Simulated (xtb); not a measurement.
xtb input (GFN1-xTB):

```bash
xtb mol.xyz --gfn 1 --opt tight --chrg 0 --uhf 2
```
mol.xyz:
```
2

O     -0.00000000    -0.00000000    -0.99326010
S      0.00000000     0.00000000     0.49663005
```

Output:

```
-----------------------------------------------------------
     |                   =====================                   |
     |                           x T B                           |
     |                   =====================                   |
     |                         S. Grimme                         |
     |          Mulliken Center for Theoretical Chemistry        |
     |                    University of Bonn                     |
      -----------------------------------------------------------

   xtb is free software: you can redistribute it and/or modify it under
   the terms of the GNU Lesser General Public License as published by
   the Free Software Foundation, either version 3 of the License, or
   (at your option) any later version.

   xtb is distributed in the hope that it will be useful,
   but WITHOUT ANY WARRANTY; without even the implied warranty of
   MERCHANTABILITY or FITNESS FOR A PARTICULAR PURPOSE.  See the
   GNU Lesser General Public License for more details.

   Cite this work as:
   * C. Bannwarth, E. Caldeweyher, S. Ehlert, A. Hansen, P. Pracht,
     J. Seibert, S. Spicher, S. Grimme, WIREs Comput. Mol. Sci., 2020, 11,
     e01493. DOI: 10.1002/wcms.1493

   for GFN2-xTB:
   * C. Bannwarth, S. Ehlert and S. Grimme., J. Chem. Theory Comput., 2019,
     15, 1652-1671. DOI: 10.1021/acs.jctc.8b01176
   for GFN1-xTB:
   * S. Grimme, C. Bannwarth, P. Shushkov, J. Chem. Theory Comput., 2017,
     13, 1989-2009. DOI: 10.1021/acs.jctc.7b00118
   for GFN0-xTB:
   * P. Pracht, E. Caldeweyher, S. Ehlert, S. Grimme, ChemRxiv, 2019, preprint.
     DOI: 10.26434/chemrxiv.8326202.v1
   for GFN-FF:
   * S. Spicher and S. Grimme, Angew. Chem. Int. Ed., 2020, 59, 15665-15673.
     DOI: 10.1002/anie.202004239

   for ALPB and GBSA implicit solvation:
   * S. Ehlert, M. Stahn, S. Spicher, S. Grimme, J. Chem. Theory Comput.,
     2021, 17, 4250-4261. DOI: 10.1021/acs.jctc.1c00471

   for ddCOSMO and CPCM-X implicit solvation:
   * M. Stahn, S. Ehlert, S. Grimme, J. Phys. Chem. A,
     2023, XX, XXXX-XXXX. DOI: 10.1021/acs.jpca.3c04382

   for DFT-D4:
   * E. Caldeweyher, C. Bannwarth and S. Grimme, J. Chem. Phys., 2017,
     147, 034112. DOI: 10.1063/1.4993215
   * E. Caldeweyher, S. Ehlert, A. Hansen, H. Neugebauer, S. Spicher,
     C. Bannwarth and S. Grimme, J. Chem. Phys., 2019, 150, 154122.
     DOI: 10.1063/1.5090222
   * E. Caldeweyher, J.-M. Mewes, S. Ehlert and S. Grimme, Phys. Chem. Chem. Phys.
     2020, 22, 8499-8512. DOI: 10.1039/D0CP00502A

   for sTDA-xTB:
   * S. Grimme and C. Bannwarth, J. Chem. Phys., 2016, 145, 054103.
     DOI: 10.1063/1.4959605

   in the mass-spec context:
   * V. Asgeirsson, C. Bauer and S. Grimme, Chem. Sci., 2017, 8, 4879.
[...]
         6        1.0000           -0.4441634             -12.0863
         7        1.0000           -0.4441634             -12.0863 (HOMO)
         8                         -0.2631961              -7.1619 (LUMO)
         9                         -0.1414592              -3.8493
        10                         -0.1414592              -3.8493
        11                         -0.0602354              -1.6391
        12                         -0.0602354              -1.6391
        13                          0.6116651              16.6443
      -------------------------------------------------------------
                  HL-Gap            0.1809673 Eh            4.9244 eV
             Fermi-level           -0.4410077 Eh          -12.0004 eV

 transition dipole moment (au) for excitation:           6           7
     X       Y       Z
  -0.0000  -0.0000  -0.0000  total (au/Debye):    0.000   0.000
 dE (eV)             :    0.000
 oscillator strength :  0.15500E-46

 SCC (total)                   0 d,  0 h,  0 min,  0.007 sec
 SCC setup                      ...        0 min,  0.000 sec (  1.029%)
 Dispersion                     ...        0 min,  0.000 sec (  0.310%)
 classical contributions        ...        0 min,  0.000 sec (  0.091%)
 integral evaluation            ...        0 min,  0.001 sec (  9.661%)
 iterations                     ...        0 min,  0.000 sec (  5.063%)
 molecular gradient             ...        0 min,  0.000 sec (  7.283%)
 printout                       ...        0 min,  0.005 sec ( 76.232%)

         :::::::::::::::::::::::::::::::::::::::::::::::::::::
         ::                     SUMMARY                     ::
         :::::::::::::::::::::::::::::::::::::::::::::::::::::
         :: total energy              -8.250846561850 Eh    ::
         :: gradient norm              0.000054050383 Eh/a0 ::
         :: HOMO-LUMO gap              4.924371508090 eV    ::
         ::.................................................::
         :: SCC energy                -8.269883417770 Eh    ::
         :: -> electrostatic           0.020872391993 Eh    ::
         :: repulsion energy           0.019243844390 Eh    ::
         :: dispersion energy         -0.000206988470 Eh    ::
         :: halogen bond corr.         0.000000000000 Eh    ::
         :: add. restraining           0.000000000000 Eh    ::
         :: total charge              -0.000000000000 e     ::
         :::::::::::::::::::::::::::::::::::::::::::::::::::::

           -------------------------------------------------
          |                Property Printout                |
           -------------------------------------------------

    * Orbital Energies and Occupations

         #    Occupation            Energy/Eh            Energy/eV
      -------------------------------------------------------------
         1        2.0000           -0.9807012             -26.6862
         2        2.0000           -0.7946932             -21.6247
         3        2.0000           -0.6233367             -16.9619
         4        2.0000           -0.6233367             -16.9619
         5        2.0000           -0.6125079             -16.6672
         6        1.0000           -0.4441634             -12.0863
         7        1.0000           -0.4441634             -12.0863 (HOMO)
         8                         -0.2631961              -7.1619 (LUMO)
         9                         -0.1414592              -3.8493
        10                         -0.1414592              -3.8493
        11                         -0.0602354              -1.6391
        12                         -0.0602354              -1.6391
        13                          0.6116651              16.6443
      -------------------------------------------------------------
                  HL-Gap            0.1809673 Eh            4.9244 eV
             Fermi-level           -0.4410077 Eh          -12.0004 eV

  Mulliken/CM5 charges         n(s)   n(p)   n(d)
     1O    -0.27820 -0.31679   1.757  4.521  0.000
     2S     0.27820  0.31679   1.922  3.570  0.229

Wiberg/Mayer (AO) data.
largest (>0.10) Wiberg bond orders for each atom

 ---------------------------------------------------------------------------
     #   Z sym  total        # sym  WBO       # sym  WBO       # sym  WBO
 ---------------------------------------------------------------------------
     1   8 O    2.164 --     2 S    2.164
     2  16 S    2.164 --     1 O    2.164
 ---------------------------------------------------------------------------

Topologies differ in total number of bonds
Writing topology from bond orders to xtbtopo.mol

 dipole moment from electron density (au)
     X       Y       Z
  -0.0000  -0.0000   0.9704  total (Debye):    2.466

           -------------------------------------------------
          |                Geometry Summary                 |
           -------------------------------------------------

      molecular mass/u    :       48.0641923
   center of mass at/Å    :        0.0000000      -0.0000000      -0.0004733
  moments of inertia/u·Å² :        0.1911935E-63   0.2347364E+02   0.2347364E+02
rotational constants/cm⁻¹ :        0.8817053E+65   0.7181515E+00   0.7181515E+00

optimized geometry written to: xtbopt.xyz

           -------------------------------------------------
          | TOTAL ENERGY               -8.250846561850 Eh   |
          | GRADIENT NORM               0.000054050383 Eh/α |
          | HOMO-LUMO GAP               4.924371508090 eV   |
Note: The following floating-point exceptions are signalling: IEEE_DENORMAL
normal termination of xtb
           -------------------------------------------------

------------------------------------------------------------------------
------------------------------------------------------------------------
 total:
 SCF:
 ANC optimizer:
```
